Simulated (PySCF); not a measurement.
# Isomerisation enthalpies of C4H9NO

**Measured values to compare with.**

From CRC Handbook of Chemistry and Physics, for the gas at 298.15 K: enthalpy of formation of `CC(C)C(N)=O` -282.6 kJ/mol; enthalpy of formation of `CC(=O)N(C)C` (N,N-dimethylacetamide) -228 kJ/mol.

The results are set against them at the end.

Differences of these values give the isomerisation enthalpies. Geometries: PBE0-D3(BJ)/def2-SVP; runs in PySCF, gas phase, with a dispersion term only where the level names one. Total electronic energies (Eh):

| SMILES | PBE0-D3(BJ)/def2-SVP | PBE0/pcSseg-1 |
| --- | --- | --- |
| CC(C)C(N)=O | -287.31298 | -287.47979 |
| CC(=O)N(C)C | -287.29639 | -287.46345 |

Geometry of `CC(C)C(N)=O` (Å):
```
atom  x, y, z in Å
C1    -0.6465   -1.3207   -0.0230
C2    -0.0629    0.0858   -0.1784
C3    -1.1445    1.1230   -0.4303
C4     0.7302    0.4419    1.0777
N5     1.9804   -0.0916    1.1344
O6     0.2731    1.1202    1.9743
H7    -1.3210   -1.3598    0.8465
H8    -1.2264   -1.6017   -0.9153
H9     0.1378   -2.0783    0.1256
H10    0.6397    0.0770   -1.0318
H11   -1.7241    0.8713   -1.3311
H12   -0.7156    2.1269   -0.5614
H13   -1.8270    1.1711    0.4303
H14    2.5364    0.0700    1.9636
H15    2.3703   -0.6352    0.3794
```

Geometry of `CC(=O)N(C)C` (Å):
```
atom  x, y, z in Å
C1     1.9862   -0.2418    0.2553
C2     0.8106    0.7119    0.1969
O3     0.9698    1.9067    0.3647
N4    -0.4265    0.1743   -0.0538
C5    -0.7004   -1.2233   -0.2468
C6    -1.5691    1.0515   -0.0976
H7     1.8627   -1.0023    1.0411
H8     2.8748    0.3592    0.4774
H9     2.1395   -0.7642   -0.7013
H10   -1.2259   -1.3894   -1.2039
H11    0.2213   -1.8137   -0.2650
H12   -1.3453   -1.6219    0.5579
H13   -1.2188    2.0786    0.0570
H14   -2.2976    0.7927    0.6909
H15   -2.0812    0.9818   -1.0729
```

Zero-point and thermal terms are left out, so the computed numbers are electronic energies.

## Comparison

Relative to `CC(C)C(N)=O`, the lowest by measurement, in kJ/mol (measured: enthalpies at 298.15 K; computed: electronic energies):

```csv
SMILES,measured,PBE0-D3(BJ)/def2-SVP,PBE0/pcSseg-1
CC(C)C(N)=O,0.0,0.0,0.0
CC(=O)N(C)C,54.6,43.6,42.9
```

Measured values: -282.6 kJ/mol (298.15 K; CRC Handbook of Chemistry and Physics) for the first row; the others come from the same table. Unsigned miss: PBE0-D3(BJ)/def2-SVP 11.0, PBE0/pcSseg-1 11.7 kJ/mol. One conformer stands for `CC(C)C(N)=O` and `CC(=O)N(C)C`, not necessarily the lowest, while the measurement averages over conformers. Where a level misses, the cause wasn't examined.

Wall-clock times with 15 atoms in the input: PBE0/pcSseg-1 NMR shielding (2 runs), 15 to 16 s each; PBE0-D3(BJ)/def2-SVP geometry optimisation (2 runs), 33 to 56 s each. They ran on one thread of Intel Xeon at 2.3 GHz (where recorded). This isn't a like-for-like benchmark. Some hosts were shared with other jobs, which can slow a run.
